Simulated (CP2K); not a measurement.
**C3H3NO (oxazole): AM1**

Aim: the vertical ionisation energy of C3H3NO (oxazole) at AM1, from 2 runs. 

The results are computed with CP2K 2026.2.

2 further runs of the same task are left out: 2 set aside as unsound or not needed.

**What was measured.**

From NIST CCCBDB, for the gas: dipole moment 1.5 D.

How close the calculation comes is told below.

### 1 Starting point

C3H3NO: 8 atoms, total charge 0, spin state singlet. SMILES: `c1cocn1`. Geometry: relaxed at PBE0-D4/def2-TZVP.

Bond lengths: C1–C2 1.348 Å, C2–O3 1.358 Å, O3–C4 1.344 Å, C1–N5 1.382 Å, C4–N5 1.285 Å, C1–H6 1.078 Å, C2–H7 1.076 Å, C4–H8 1.079 Å. Some angles: C1–C2–O3 107.9°, C2–C1–N5 109.0°, C2–O3–C4 104.3°, O3–C4–N5 114.7°, C1–N5–C4 104.2°, C1–C2–H7 135.2°, O3–C2–H7 117.0°, C2–C1–H6 129.0°, N5–C1–H6 122.1°, O3–C4–H8 116.9°.

### 2 The energy at AM1

Contents of gas.inp:

```
&global
  project gas
  run_type ENERGY
  print_level MEDIUM
&end global

&force_eval
  method QS
  &dft
    &qs
      method AM1
      eps_default 1.0E-10
      &se
        &coulomb
          cutoff [angstrom] 50
          rc_range [angstrom] 0
        &end coulomb
        &exchange
          cutoff [angstrom] 50
          rc_range [angstrom] 0
        &end exchange
      &end se
    &end qs
    &poisson
      periodic NONE
      poisson_solver ANALYTIC
    &end poisson
    &scf
      scf_guess ATOMIC
      eps_scf 1.0E-06
      max_scf 80
      added_mos 2
      &diagonalization
        algorithm STANDARD
      &end diagonalization
      &mixing
        method DIRECT_P_MIXING
        alpha 0.4
      &end mixing
    &end scf
    &print
      &moments
        periodic F
        reference COM
        max_moment 1
      &end moments
      &mo ON
        energies T
        occupation_numbers T
        ndigits 6
        &each
          qs_scf 0
        &end each
        add_last NUMERIC
      &end mo
      &hirshfeld OFF
      &end hirshfeld
    &end print
  &end dft
  &subsys
    &cell
      abc 11.4 11.7 9.5
      periodic NONE
    &end cell
    &coord
      C      5.288150     6.697450     5.066050
      C      6.353450     5.964150     4.684550
      O      5.893650     4.776850     4.210850
      C      4.557850     4.863350     4.335250
      N      4.135950     5.970750     4.833250
      H      5.263750     7.688750     5.488650
      H      7.419150     6.113050     4.677750
      H      3.980850     4.011250     4.011350
    &end coord
  &end subsys
&end force_eval
```

Started as:

```sh
$ OMP_NUM_THREADS=1 cp2k.psmp -i gas.inp -o gas.out
```

Log:

```text
CP2K| version string:                                       CP2K version 2026.2
[...]
 GLOBAL| Method name                                                        CP2K
[...]
 GLOBAL| Run type                                                         ENERGY
[...]
                             - Atoms:                                          8
[...]
                             - Spherical basis functions:                     23
[...]
 Number of electrons:                                                         26
[...]
     1 P_Mix/Diag. 0.40E+00    0.0     0.71947095       -27.3076071665 -2.73E+01
[...]
    17 DIIS/Diag.  0.16E-06    0.0     0.00000034       -34.9380244892 -7.25E-12
  *** SCF run converged in    17 steps ***
  Core-core repulsion energy [eV]:                           1966.34631359425839
  Core Hamiltonian energy [eV]:                             -1526.46444703422617
  Two-electron integral energy [eV]:                        -2781.18772425176257
  Electronic energy [eV]:                                   -2917.05830916010746
  Total energy [eV]:                                         -950.71199556584918
  Atomic reference energy [eV]:                               951.63633456981177
  Heat of formation [kcal/mol]:                                21.31576550261522
[...]
 SE_DIPOLE| Moment [Debye]         -1.51999738       0.33212214       0.24091773
 SE_DIPOLE| Derivative [a.u.]       0.00000000       0.00000000       0.00000000
 ENERGY| Total FORCE_EVAL ( QS ) energy [hartree]            -34.938024489217042
[...]
```

It took 0.26 s on 1 thread of Arm Neoverse V1, shared host.

### 3 The doublet cation at the same level

Contents of qs.inp:

```
&force_eval
  method QUICKSTEP
  &dft
    charge 1
    multiplicity 2
    lsd T
    &qs
      method AM1
      eps_default 1.0E-10
      &se
        &coulomb
          cutoff [angstrom] 50
          rc_range [angstrom] 0
        &end coulomb
        &exchange
          cutoff [angstrom] 50
          rc_range [angstrom] 0
        &end exchange
      &end se
    &end qs
    &poisson
      periodic NONE
      poisson_solver ANALYTIC
    &end poisson
    &scf
      scf_guess ATOMIC
      eps_scf 1.0E-06
      max_scf 80
      added_mos 2
      &diagonalization
        algorithm STANDARD
      &end diagonalization
      &mixing
        method DIRECT_P_MIXING
        alpha 0.4
      &end mixing
    &end scf
    &print
      &moments
        periodic F
        reference COM
        max_moment 1
      &end moments
      &mo ON
        energies T
        occupation_numbers T
        ndigits 6
        &each
          qs_scf 0
        &end each
        add_last NUMERIC
      &end mo
      &hirshfeld OFF
      &end hirshfeld
    &end print
  &end dft
  ! structure
  &subsys
    ! box in angstrom
    &cell
      abc 11.4 11.7 9.5
      periodic NONE
    &end cell
    &coord
      C      5.288150     6.697450     5.066050
      C      6.353450     5.964150     4.684550
      O      5.893650     4.776850     4.210850
      C      4.557850     4.863350     4.335250
      N      4.135950     5.970750     4.833250
      H      5.263750     7.688750     5.488650
      H      7.419150     6.113050     4.677750
      H      3.980850     4.011250     4.011350
    &end coord
  &end subsys
&end force_eval

&global
  project qs
  run_type ENERGY
  print_level MEDIUM
&end global
```

Started as:

```sh
$ OMP_NUM_THREADS=1 cp2k.psmp -i qs.inp -o qs.out
```

Log:

```text
CP2K| version string:                                       CP2K version 2026.2
[...]
 GLOBAL| Method name                                                        CP2K
[...]
 GLOBAL| Run type                                                         ENERGY
[...]
                             - Atoms:                                          8
[...]
                             - Spherical basis functions:                     23
[...]
 Number of electrons:                                                         13
[...]
     1 P_Mix/Diag. 0.40E+00    0.0     0.35924400       -26.8035883456 -2.68E+01
[...]
    23 DIIS/Diag.  0.15E-06    0.0     0.00000065       -34.5749734173 -4.18E-12
  *** SCF run converged in    23 steps ***
  Core-core repulsion energy [eV]:                           1966.34631359425839
  Core Hamiltonian energy [eV]:                             -1490.79520479798157
  Two-electron integral energy [eV]:                        -2832.76796457149931
  Electronic energy [eV]:                                   -2907.17918708373099
  Total energy [eV]:                                         -940.83287348947272
  Atomic reference energy [eV]:                               951.63633456981177
  Heat of formation [kcal/mol]:                               249.13375073203972
[...]
 SE_DIPOLE| Moment [Debye]         -2.23058403      -0.73456123      -0.16495842
 SE_DIPOLE| Derivative [a.u.]       0.00000000       0.00000000       0.00000000
 ENERGY| Total FORCE_EVAL ( QS ) energy [hartree]            -34.574973417340146
[...]
```

Wall time 0.3 s (1 thread of Arm Neoverse V1, shared host).

### 4 Summary of results

Level: AM1.

| quantity | value |
| --- | --- |
| singlet C3H3NO: total energy | -34.93802 Eh |
| singlet C3H3NO: dipole moment | 1.57 D |
| singlet C3H3NO: HOMO energy | -10.16 eV |
| singlet C3H3NO: LUMO energy | 0.50 eV |
| singlet C3H3NO: HOMO–LUMO gap | 10.66 eV |
| singlet C3H3NO: heat of formation | 21.3 kcal/mol |
| doublet cation: total energy | -34.57497 Eh |
| doublet cation: HOMO energy (highest over α and β) | -17.73 eV |
| doublet cation: LUMO energy (lowest over α and β) | -9.60 eV |
| doublet cation: heat of formation | 249.1 kcal/mol |
| vertical ionisation energy (to the doublet cation) | 9.879 eV |

Removing an electron at fixed nuclei costs 9.88 eV (953 kJ/mol). The measured dipole moment is 1.50 D (NIST CCCBDB); the computed value is 0.07 D (5 %) too high.
